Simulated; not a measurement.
With PBE in a plane-wave PAW code, Mg in the hcp (Mg type) structure (P6_3/mmc) relaxes to a = 3.210 Å, c = 5.141 Å. Mg has 12 nearest neighbours from 3.17 Å (anticuboctahedral).

Electronic character: metallic (no gap).

Measured, for comparison: V (Å³/atom) 22.65 [static lattice; 0 K; as given in K. Lejaeghere, V. Van Speybroeck, G. Van Oost et al., Critical reviews in solid state and materials sciences (2013), arXiv:1204.2733] against 22.94. The calculation is for a static lattice.

The cell was relaxed with PBE under the symmetry of its start. Axis ratios of metals converge slowly with the k-mesh, so a and c are less sure than the volume.

Potentials: the later of the program's two PAW sets.
